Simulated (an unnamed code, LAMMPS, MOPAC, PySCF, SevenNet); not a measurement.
# Lattice parameter a of cubic BN: levels of theory against measurement

Reference value: 3.593 Å (measured, corrected for zero-point motion; as tabulated in Goldzak et al. (2022), arXiv:2208.04865).

```json
[
 {"level (code)": "Tersoff BNC.tersoff (LAMMPS)", "value (Å)": "3.494", "error (%)": "-2.76"},
 {"level (code)": "MNDO semi-empirical Hartree-Fock (MOPAC)", "value (Å)": "3.689", "error (%)": "+2.67"},
 {"level (code)": "SevenNet-0", "value (Å)": "3.619", "error (%)": "+0.72"},
 {"level (code)": "LDA (unnamed code)", "value (Å)": "3.581", "error (%)": "-0.33"},
 {"level (code)": "PBE (unnamed code)", "value (Å)": "3.625", "error (%)": "+0.89"},
 {"level (code)": "PBE-D3(BJ) (unnamed code)", "value (Å)": "3.607", "error (%)": "+0.39"},
 {"level (code)": "r²SCAN (unnamed code)", "value (Å)": "3.610", "error (%)": "+0.47"},
 {"level (code)": "PBE0-D3(BJ) (unnamed code)", "value (Å)": "3.580", "error (%)": "-0.36"},
 {"level (code)": "CCSD (PySCF)", "value (Å)": "3.594 ± 0.02", "error (%)": "+0.03"}
]
```

Leaving aside Tersoff BNC.tersoff (doubt noted below): CCSD's printed value lies nearest (+0.03 %), but its bar of ±0.02 Å is wider than its distance from LDA, PBE0-D3(BJ), PBE-D3(BJ) and r²SCAN, so these rows don't settle which of the five is nearest. Farthest off among them: MNDO semi-empirical Hartree-Fock (MOPAC) (+2.67 %). Within 2 %: SevenNet-0, LDA, PBE, PBE-D3(BJ), r²SCAN, PBE0-D3(BJ), CCSD.

A ± on a computed value is a rough bar: the spread of its extrapolation, a floor set from checks against published values, or a statistical error. Tersoff BNC.tersoff: the potential was made for graphene-like sheets and tubes of B, N and C, so this dense, fourfold-coordinated phase lies outside its domain. MNDO semi-empirical Hartree-Fock (MOPAC): the method was fitted mainly to molecules. MNDO semi-empirical Hartree-Fock (MOPAC): the run uses a supercell at the zone centre in place of a k mesh. Cutoffs and k meshes differ between the levels. The unnamed code's density-functional and Hartree–Fock values are scalar-relativistic unless marked +SOC, with PAW data made under PBE.

Empirical potentials (Tersoff BNC.tersoff) are fitted to chosen data: where that held the value shown, agreement is built in, and what lay outside the fit can be far off. Machine-learned potentials (SevenNet-0) are trained on DFT data: a solid inside that data is no test of them.

Differences are worked out from the printed values.

The unnamed code is a first-principles code.
